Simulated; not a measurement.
CdO:
Space group Fm-3m (No. 225); a = 4.7676 Å, b = 4.7676 Å, c = 4.7676 Å, α = 90.00°, β = 90.00°, γ = 90.00°

| atom | site | symmetry | x | y | z |
|---|---|---|---|---|---|
| Cd | 4b | m-3m | 0.5000 | 0.5000 | 0.5000 |
| O | 4a | m-3m | 0.0000 | 0.0000 | 0.0000 |
(The calculation used a cell of 2 atoms; values per cell refer to that cell.)

This is the PBE-relaxed structure.

Problem. All from plane-wave PAW PBE, unless another level is named. Estimate the electronic character.

Solution. metallic (no gap).

Problem. And the formation energy from the elements (no fitted shifts)?

Solution. -1.00 eV/atom.

Problem. Give the gap with spin–orbit coupling.

Solution. none (metallic).

Symmetry was held in the PBE relaxation; of distortions, only those at the zone centre were tested. The measured gap is 0.84 eV (lower of two indirect gaps; 0 K or low temperature; 100 K; as given in E. Menéndez-Proupin, G. Gutiérrez, E. Palmero et al., Physical Review B (2004), arXiv:cond-mat/0405700), which this level misses. The references are the lowest solids computed at this level, not always the standard phases (solids in place of the gases). Spin–orbit coupling is left out wherever it is not named.

Potentials: the later of the program's two PAW sets.
